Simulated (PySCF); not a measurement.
# USVWN5/STO-6G run of SiHF2 (SMILES F[SiH]F)

Aim: the vertical ionisation energy of SiHF2 at USVWN5/STO-6G, from 2 runs. Input form: a Python script.

The results are computed with PySCF 2.14.0.

15 further runs of the same task are left out: 5 that didn't finish, 10 set aside as unsound or not needed.

## 1. The structure to begin with

SiHF2 has 4 atoms, charge 0, and is taken as a doublet. As SMILES, `F[SiH]F`. The coordinates come from a GFN2-xTB relaxation.

Bond lengths: F1–Si2 1.606 Å, Si2–F3 1.606 Å, Si2–H4 1.439 Å. Angles: F1–Si2–F3 100.4°, F1–Si2–H4 108.7°, F3–Si2–H4 108.6°.

## 2. A single-point energy at USVWN5/STO-6G

The input, job.py:

```python
from pyscf import gto, dft

mol = gto.Mole()
mol.atom = [
    ('F', (1.226950, 0.652980, -0.410280)),
    ('Si', (-0.028060, -0.342890, -0.301090)),
    ('F', (-1.234200, 0.716240, -0.252780)),
    ('H', (0.035310, -1.026330, 0.964150)),
]
mol.max_memory = 1860
mol.verbose = 4
mol.spin = 1
mol.basis = 'sto-6g'
mol.build()

calc0 = dft.UKS(mol, xc='svwn')
calc0.conv_tol = 1e-10
calc0.grids.level = 5
calc0.kernel()
if not calc0.converged:
    calc0 = calc0.newton().run(calc0.mo_coeff, calc0.mo_occ)

energy = calc0.e_tot
print('E(%s) = %.9f' % ('SVWN5', energy))
```

The run is started by

```sh
OMP_NUM_THREADS=1 python job.py
```

What it wrote:

```text
PySCF version 2.14.0

[INPUT] num. atoms = 4
[INPUT] num. electrons = 33
[INPUT] charge = 0
[INPUT] spin (= nelec alpha-beta = 2S) = 1
[INPUT] symmetry False subgroup None
[INPUT] Mole.unit = angstrom
[INPUT] Symbol           X                Y                Z      unit          X                Y                Z       unit  Magmom
[INPUT]  1 F      1.226950000000   0.652980000000  -0.410280000000 AA    2.318599468535   1.233953364818  -0.775316834387 Bohr   0.0
[INPUT]  2 Si    -0.028060000000  -0.342890000000  -0.301090000000 AA   -0.053025715055  -0.647968190852  -0.568977638845 Bohr   0.0
[INPUT]  3 F     -1.234200000000   0.716240000000  -0.252780000000 AA   -2.332299982938   1.353497439458  -0.477684969768 Bohr   0.0
[INPUT]  4 H      0.035310000000  -1.026330000000   0.964150000000 AA    0.066726229458  -1.939482613425   1.821979442999 Bohr   0.0

nuclear repulsion = 109.410123102376
number of shells = 12
number of NR pGTOs = 120
number of NR cGTOs = 20
basis = sto-6g
ecp = {}

******** <class 'pyscf.dft.uks.UKS'> ********
method = UKS
initial guess = minao
damping factor = 0
level_shift factor = 0
DIIS = <class 'pyscf.scf.diis.CDIIS'>
diis_start_cycle = 1
diis_space = 8
diis_damp = 0
SCF conv_tol = 1e-10
SCF conv_tol_grad = None
SCF max_cycles = 50
direct_scf = True
direct_scf_tol = 1e-13
number electrons alpha = 17  beta = 16
XC library pyscf.dft.libxc version 7.0.0
    S. Lehtola, C. Steigemann, M. J.T. Oliveira, and M. A.L. Marques.,  SoftwareX 7, 1–5 (2018)
XC functionals = svwn
    P. A. M. Dirac.,  Math. Proc. Cambridge Philos. Soc. 26, 376 (1930)
    F. Bloch.,  Z. Phys. 57, 545 (1929)
    S. H. Vosko, L. Wilk, and M. Nusair.,  Can. J. Phys. 58, 1200 (1980)
radial grids:
    Treutler-Ahlrichs [JCP 102, 346 (1995); DOI:10.1063/1.469408] (M4) radial grids

becke partition: Becke, JCP 88, 2547 (1988); DOI:10.1063/1.454033
pruning grids: <function nwchem_prune>
grids dens level: 5
symmetrized grids: False
atomic radii adjust function: <function treutler_atomic_radii_adjust>
small_rho_cutoff = 0
Set gradient conv threshold to 1e-05
tot grids = 154848
init E= -485.287456319475
[... the frontier-level lines of each cycle are left out ...]

cycle= 1 E= -484.981133226607  delta_E= 0.306  |g|= 0.392  |ddm|= 1.76
cycle= 2 E= -484.42992199825  delta_E= 0.551  |g|= 0.983  |ddm|= 2.11
cycle= 3 E= -485.128653977966  delta_E= -0.699  |g|= 0.0575  |ddm|= 1.46
cycle= 4 E= -485.13078642742  delta_E= -0.00213  |g|= 0.0193  |ddm|= 0.108
cycle= 5 E= -485.131135745761  delta_E= -0.000349  |g|= 0.00414  |ddm|= 0.0397
cycle= 6 E= -485.131148644322  delta_E= -1.29e-05  |g|= 0.00131  |ddm|= 0.0078
cycle= 7 E= -485.131149781751  delta_E= -1.14e-06  |g|= 0.000581  |ddm|= 0.00326
cycle= 8 E= -485.131150068157  delta_E= -2.86e-07  |g|= 9.95e-06  |ddm|= 0.00105
cycle= 9 E= -485.131150068283  delta_E= -1.26e-10  |g|= 2.43e-06  |ddm|= 2.96e-05
cycle= 10 E= -485.131150068289  delta_E= -5.8e-12  |g|= 1.74e-07  |ddm|= 6.5e-06
Extra cycle  E= -485.131150068289  delta_E= 3.41e-13  |g|= 3.03e-07  |ddm|= 8.46e-07
converged SCF energy = -485.131150068289  <S^2> = 0.75029914  2S+1 = 2.0002991
E(SVWN5) = -485.131150068
```

Run time: 2.7 s. Hardware: 1 thread of Arm Neoverse V2, shared host; peak memory 0.15 GiB.

## 3. The singlet cation, same level

The input, mol.xyz:

```xyz
4
F2HSi
F      1.226950     0.652980    -0.410280
Si    -0.028060    -0.342890    -0.301090
F     -1.234200     0.716240    -0.252780
H      0.035310    -1.026330     0.964150
```

The input, calc.py:

```python
from pyscf import gto, dft

mol = gto.M(
    atom='mol.xyz',
    basis='sto-6g',
    charge=1,
    verbose=3,
    max_memory=1860,
)

mf = dft.RKS(mol, xc='svwn')
mf.grids.level = 5
mf.conv_tol = 1e-10
mf.kernel()
if not mf.converged:
    mf = mf.newton().run(mf.mo_coeff, mf.mo_occ)

e_tot = mf.e_tot
print('Final energy', e_tot)
```

The run is started by

```sh
OMP_NUM_THREADS=1 python calc.py
```

What it wrote:

```text
converged SCF energy = -484.921854653621
Final energy -484.9218546536214
```

Run time: 2.2 s. Hardware: 1 thread of Arm Neoverse V2, shared host; peak memory 0.14 GiB.

## 4. What came out

Level: USVWN5/STO-6G.

```
                                          quantity          value
                       doublet SiHF2: total energy  -485.13115 Eh
                      doublet SiHF2: dipole moment         0.65 D
 doublet SiHF2: HOMO energy (highest over α and β)       -0.86 eV
  doublet SiHF2: LUMO energy (lowest over α and β)        0.17 eV
                               doublet SiHF2: ⟨S²⟩          0.750
                      singlet cation: total energy  -484.92185 Eh
                       singlet cation: HOMO energy      -13.22 eV
                       singlet cation: LUMO energy      -10.47 eV
                     singlet cation: HOMO–LUMO gap        2.76 eV
vertical ionisation energy (to the singlet cation)       5.695 eV
```

In words: Removing an electron at fixed nuclei costs 5.70 eV (131 kcal/mol). Only the singlet of the ionised species was computed; a triplet could lie lower. In a minimal basis such a difference can be off by several eV, whatever the method. Mulliken charges (singlet cation) run from -0.03 on F1 to +0.97 on Si2.
